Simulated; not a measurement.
**CO (singlet): correlated methods under varied settings at distance O1–C2 = 1.561 Å**

Aim: run CO (singlet) at one geometry under a spread of methods and options, and see what each costs and gives.

Program: an electronic-structure code, Gaussian basis. Level of theory: the settings change from run to run. These are calculated values, not measurements.

22 further runs of the same task are left out: 15 that didn't finish, 7 set aside as unsound or not needed.

### Step 1. The system

The geometry derives from a PBE0/def2-TZVP stationary point (not a proven minimum). One bond is set to the value named and the two fragments are kept rigid.

2 atoms, charge 0, spin multiplicity 1.

Atoms are counted from 1 here; the program's logs count them from 0.

Bond lengths: O1–C2 1.561 Å.

### Step 2. HF/6-31G

in.yaml

```yaml
crystal:
  periodic: [false, false, false]
  atoms:
    - {symbol: O, position_ang: [0.000000, 0.000000, 0.000000]}
    - {symbol: C, position_ang: [0.000000, 0.000000, 1.561000]}
basis:
  gaussian: {orbitals: 6-31G, fitting: {mean_field: def2-universal-jkfit}}
magnetization: {spin_polarized: true, initial_magnetization: 0}
hamiltonian: {xc: hf}
scf: {lower_state_search: off}
output: {forces: true, orbitals: {seedname: orbitals}}
```

The run is started by

```bash
> dft run in.yaml --threads 1 --pin off --events-out ev --progress --plain --max-ram 2393MiB
```

Output:

```text
Functional definition: HF
  name "HF"
  cite "Fock, Z. Phys. 61, 126 (1930) doi:10.1007/BF01340294"
  parent pbe
  exchange = exact_x
  correlation = 0
these checks for a lower state are left out or cut short: stability, starts, cluster_reference, orbital_swaps, neighbouring_geometries, increment
152 factors; integrals over basis functions are off by at most 4.6e-3 eV
mean field evaluation 1: about -3054.3456 eV, gradient 3.4e1 eV
mean field evaluation 2: about -3029.3966 eV, gradient 8.8e1 eV
mean field evaluation 4: about -3060.6161 eV, gradient 1.1e0 eV
mean field evaluation 8: about -3060.6593 eV, gradient 5.6e-5 eV
mean field -3060.65931296 eV, -112.4771551619 hartree, gradient 1.2e-6 eV, S^2 0.000000; 0 other end points of the search recorded, 0 dependent functions left out
the calculation of the forces begins
reference -3060.65931296 eV, -112.4771551619 hartree; 7, 7 occupied and 11, 11 virtual orbitals, 152 factors
Total energy: -3060.65931296 eV, -112.4771551619 hartree
Atom 0 at     0.000000     0.000000     0.000000 Å, force     0.000000    -0.000000    14.771631 eV/Å
Atom 1 at     0.000000     0.000000     1.561000 Å, force    -0.000000     0.000000   -14.771631 eV/Å
Dipole moment:    -0.000000     0.000000     0.537224 e Å
Checks for a lower state left out: stability, starts, cluster_reference, orbital_swaps, neighbouring_geometries, increment
```

Wall time 0.06 s (1 thread of Arm Neoverse V2, shared host).

From the report: ⟨S²⟩ of the determinant 0.000 (pure singlet: 0.00).

### Step 3. NEVPT4(SD)(4,8)/6-31G

in.yaml

```yaml
crystal:
  periodic: [false, false, false]
  atoms:
    - {symbol: O, position_ang: [0.000000, 0.000000, 0.000000]}
    - {symbol: C, position_ang: [0.000000, 0.000000, 1.561000]}
basis:
  gaussian: {orbitals: 6-31G}
correlation: {method: fic_nevpt4_sd, electrons: valence, active_space: {window: {electrons: 4, orbitals: 8}}}
scf: {lower_state_search: off}
```

The command is unchanged.

Output:

```text
Functional definition: HF
  name "HF"
  cite "Fock, Z. Phys. 61, 126 (1930) doi:10.1007/BF01340294"
  parent pbe
  exchange = exact_x
  correlation = 0
these checks for a lower state are left out or cut short: stability, starts, cluster_reference, orbital_swaps, neighbouring_geometries, increment
202 factors; integrals over basis functions are off by at most 2.2e-4 eV
mean field evaluation 1: about -3054.3473 eV, gradient 4.8e1 eV
mean field evaluation 2: about -3054.3510 eV, gradient 4.8e1 eV
mean field evaluation 4: about -3060.5423 eV, gradient 4.8e0 eV
mean field evaluation 8: about -3060.6612 eV, gradient 1.4e-1 eV
mean field evaluation 16: about -3060.6603 eV, gradient 1.8e-6 eV
mean field -3060.66034876 eV, -112.4771932269 hartree, gradient 1.8e-6 eV, S^2 0.000000; 0 other end points of the search recorded, 0 dependent functions left out
reference -3060.66034876 eV, -112.4771932269 hartree; 7, 7 occupied and 11, 11 virtual orbitals, 202 factors
state -3064.23717872 eV, -112.6086393032 hartree
state -3064.23717872 eV, -112.6086393032 hartree; corrected -3068.29740512 eV, -112.7578498715 hartree
Total energy: -3068.29740512 eV, -112.7578498715 hartree
Checks for a lower state left out: stability, starts, cluster_reference, orbital_swaps, neighbouring_geometries, increment
```

It took 0.9 s on 1 thread of Arm Neoverse V2, shared host.

From the report: 202 determinants; active occupations 1.84, 1.84, 0.15, 0.15, 0.01, 0.01, 0.00, 0.00.

### Step 4. CISD/x2c-TZVPPall

in.yaml

```yaml
crystal:
  periodic: [false, false, false]
  atoms:
    - {symbol: O, position_ang: [0.000000, 0.000000, 0.000000]}
    - {symbol: C, position_ang: [0.000000, 0.000000, 1.561000]}
basis:
  gaussian: {orbitals: x2c-TZVPPall}
correlation: {active_space: {ras: {orbitals: [5, 0, 55], electrons: 10, max_holes: 2, max_particles: 2}, fixed_orbitals: true}}
```

Launched as before.

Output:

```text
Functional definition: HF
  name "HF"
  cite "Fock, Z. Phys. 61, 126 (1930) doi:10.1007/BF01340294"
  parent pbe
  exchange = exact_x
  correlation = 0
401 factors; integrals over basis functions are off by at most 1.1e-3 eV
mean field evaluation 1: about -3058.5489 eV, gradient 5.0e1 eV
mean field evaluation 2: about -3058.5504 eV, gradient 5.0e1 eV
mean field evaluation 4: about -3064.4488 eV, gradient 4.3e0 eV
mean field evaluation 8: about -3064.5674 eV, gradient 6.4e-1 eV
mean field evaluation 16: about -3064.5719 eV, gradient 2.0e-6 eV
mean field -3064.57194014 eV, -112.6209415587 hartree, gradient 2.0e-6 eV, S^2 0.000000; 0 other end points of the search recorded, 0 dependent functions left out
reference -3064.57194014 eV, -112.6209415587 hartree; 7, 7 occupied and 55, 55 virtual orbitals, 401 factors
state -3074.66891565 eV, -112.9919985648 hartree
Total energy: -3074.66891565 eV, -112.9919985648 hartree
Relativity: scalar
```

It took 1.4 s on 1 thread of Arm Neoverse V2, shared host.

From the report: 28,082 determinants.

### Step 5. NEVPT4(SD)(4,5)/STO-3G

in.yaml

```yaml
crystal:
  periodic: [false, false, false]
  atoms:
    - {symbol: O, position_ang: [0.000000, 0.000000, 0.000000]}
    - {symbol: C, position_ang: [0.000000, 0.000000, 1.561000]}
basis:
  gaussian: {orbitals: STO-3G}
correlation: {method: fic_nevpt4_sd, electrons: all, active_space: {window: {electrons: 4, orbitals: 5}, states: [{multiplicity: 1, weights: [0.5, 0.5, 1, 1]}, {multiplicity: 3, weights: [1]}], root: 2}}
scf: {lower_state_search: off}
```

Same command.

Output:

```text
Functional definition: HF
  name "HF"
  cite "Fock, Z. Phys. 61, 126 (1930) doi:10.1007/BF01340294"
  parent pbe
  exchange = exact_x
  correlation = 0
these checks for a lower state are left out or cut short: stability, starts, cluster_reference, orbital_swaps, neighbouring_geometries, increment
149 factors; integrals over basis functions are off by at most 4.8e-8 eV
mean field evaluation 1: about -3012.1055 eV, gradient 4.7e1 eV
mean field evaluation 2: about -3012.1299 eV, gradient 4.6e1 eV
mean field evaluation 4: about -3020.3274 eV, gradient 5.3e0 eV
mean field evaluation 8: about -3020.5021 eV, gradient 2.9e-1 eV
mean field -3020.49257454 eV, -111.0010547508 hartree, gradient 2.3e-6 eV, S^2 0.000000; 0 other end points of the search recorded, 0 dependent functions left out
reference -3020.49257454 eV, -111.0010547508 hartree; 7, 7 occupied and 3, 3 virtual orbitals, 149 factors
state -3024.52362470 eV, -111.1491931119 hartree
state -3021.18335071 eV, -111.0264403069 hartree
state -3021.08066956 eV, -111.0226668443 hartree
state -3021.08066956 eV, -111.0226668443 hartree
state -3024.52362470 eV, -111.1491931119 hartree; corrected -3026.81222859 eV, -111.2332977535 hartree
state -3021.18335071 eV, -111.0264403069 hartree; corrected -3022.88079537 eV, -111.0888202476 hartree
state -3021.08066956 eV, -111.0226668443 hartree; corrected -3022.75050787 eV, -111.0840322704 hartree
state -3021.08066956 eV, -111.0226668443 hartree; corrected -3022.75050787 eV, -111.0840322704 hartree
state -3021.95574046 eV, -111.0548251069 hartree
state -3021.95574046 eV, -111.0548251069 hartree; corrected -3024.00822112 eV, -111.1302523797 hartree
Total energy: -3022.75050787 eV, -111.0840322704 hartree
Checks for a lower state left out: stability, starts, cluster_reference, orbital_swaps, neighbouring_geometries, increment
```

Run time: 0.45 s. Hardware: 1 thread of Arm Neoverse V2, shared host.

From the report: 28 determinants; active occupations (of the averaged states) 1.52, 1.52, 0.48, 0.48, 0.00.

### Step 6. CCSD(T)/6-31G

in.yaml

```yaml
crystal:
  periodic: [false, false, false]
  atoms:
    - {symbol: O, position_ang: [0.000000, 0.000000, 0.000000]}
    - {symbol: C, position_ang: [0.000000, 0.000000, 1.561000]}
basis:
  gaussian: {orbitals: 6-31G}
magnetization: {spin_polarized: false}
hamiltonian: {xc: {name: r2SCAN}}
correlation: {method: ccsd_t, electrons: all}
accuracy: high
```

The command is unchanged.

Output:

```text
Functional definition: r2SCAN
  name "r2SCAN"
  cite "Furness, Kaplan, Ning, Perdew & Sun, J. Phys. Chem. Lett. 11, 8208 (2020) doi:10.1021/acs.jpclett.0c02405"
  cite "Furness, Kaplan, Ning, Perdew & Sun, J. Phys. Chem. Lett. 11, 9248 (2020) doi:10.1021/acs.jpclett.0c03077"
  parent r2scan
  parameter k0 = 0.174
  parameter k1 = 0.065
  parameter a1 = 4.9479
  exchange = r2scan_x(k0 = k0, k1 = k1, a1 = a1)
  correlation = r2scan_c
357 factors; integrals over basis functions are off by at most 2.2e-9 eV
mean field evaluation 1: about -3070.0375 eV, gradient 5.5e1 eV
mean field evaluation 2: about -3070.0323 eV, gradient 5.5e1 eV
mean field evaluation 4: about -3073.1337 eV, gradient 3.6e1 eV
mean field evaluation 8: about -3076.6076 eV, gradient 3.6e-1 eV
mean field evaluation 16: about -3076.6081 eV, gradient 1.4e-4 eV
mean field evaluation 32: about -3064.6033 eV, gradient 2.4e1 eV
mean field -3076.60813539 eV, -113.0632635756 hartree, gradient 4.8e-8 eV, S^2 0.000000; 1 other end points of the search recorded, 0 dependent functions left out
reference -3059.95148423 eV, -112.4511429359 hartree; 7, 7 occupied and 11, 11 virtual orbitals, 357 factors
second order -9.90377692 eV of doubles, -0.62516918 eV of singles
cycle   1  -5.20354176 eV  change     5.2e0 eV  update   4.3e-1
cycle   2  -7.59839804 eV  change    -2.4e0 eV  update   3.9e-1
cycle   3  -7.74655914 eV  change   -1.5e-1 eV  update   3.5e-2
cycle   4  -7.73210069 eV  change    1.4e-2 eV  update   1.8e-2
cycle   5  -7.78779766 eV  change   -5.6e-2 eV  update   7.4e-3
cycle   6  -7.78489337 eV  change    2.9e-3 eV  update   3.7e-3
cycle   7  -7.77288630 eV  change    1.2e-2 eV  update   2.0e-3
cycle   8  -7.77348734 eV  change   -6.0e-4 eV  update   2.9e-4
cycle   9  -7.77373817 eV  change   -2.5e-4 eV  update   9.3e-5
cycle  10  -7.77358105 eV  change    1.6e-4 eV  update   2.6e-5
cycle  11  -7.77357146 eV  change    9.6e-6 eV  update   6.2e-6
cycle  12  -7.77357475 eV  change   -3.3e-6 eV  update   1.4e-6
cycle  13  -7.77357295 eV  change    1.8e-6 eV  update   6.3e-7
cycle  14  -7.77357188 eV  change    1.1e-6 eV  update   1.8e-7
cycle  15  -7.77357179 eV  change    8.8e-8 eV  update   1.5e-7
cycle  16  -7.77357159 eV  change    2.1e-7 eV  update   7.0e-8
cycle  17  -7.77357149 eV  change    9.5e-8 eV  update   3.2e-8
cycle  18  -7.77357150 eV  change   -7.8e-9 eV  update   1.8e-8
cycle  19  -7.77357150 eV  change   -1.8e-9 eV  update   1.0e-8
cycle  20  -7.77357151 eV  change   -4.2e-9 eV  update   4.3e-9
cycle  21  -7.77357151 eV  change   -2.9e-9 eV  update   1.3e-9
cycle  22  -7.77357151 eV  change    1.8e-9 eV  update  4.7e-10
cycle  23  -7.77357151 eV  change  -9.9e-10 eV  update  2.3e-10
perturbative correction -0.96906794 eV, -0.0356125900 hartree
Total energy: -3068.69412368 eV, -112.7724290097 hartree
```

Wall time 1.6 s (1 thread of Arm Neoverse V2, shared host).

From the report: correlation -8.7426 eV; T1 0.013; largest double amplitude 0.12. The orbitals are Kohn-Sham ones, so correlation energy and T1 don't compare with those on Hartree-Fock orbitals.

(Continued in part 2 of 2.)
